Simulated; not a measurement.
In LDA (plane waves, PAW), MgB$_{2}$ in the hexagonal phase (P6/mmm; Mg on 1a, B on 2d) relaxes to a = 3.033 Å, c = 3.464 Å. Its formation energy from the elements is -0.15 eV/atom, with no fitted shifts.

Electronic character: metallic (no gap).

The bulk modulus is 1540 kbar. The relaxed-ion elastic constants in GPa are C11 = 454, C12 = 67.0, C13 = 39.2, C33 = 280, C44 = 78.4. The elastic constants imply a Debye temperature near 1070 K. The highest mode at Γ lies at 707 cm⁻¹.

Measured, for comparison: ΔH_f (eV/atom) -0.32 [room temperature; 298 K; as given in Amanda Wang, Ryan Kingsbury, Matthew McDermott et al., Scientific Reports (2021), doi:10.1038/s41598-021-94550-5] against -0.15. The calculation is for a static lattice.

The cell was relaxed with LDA under the symmetry of its start; of distortions, only those at the zone centre were tested. As this level gives no gap, shear constants depend on the k-mesh and smearing (Fermi–Dirac, 0.1 eV here). As this level gives no gap, phonon frequencies hold no LO–TO term and depend on the k-mesh and smearing (Fermi–Dirac, 0.1 eV here). On the denser mesh and wider smearing of the elastic run this cell carries a stress of 0.8 GPa. The references are the lowest solids computed at this level, not always the standard phases.

Potentials: the later of the program's two PAW sets.
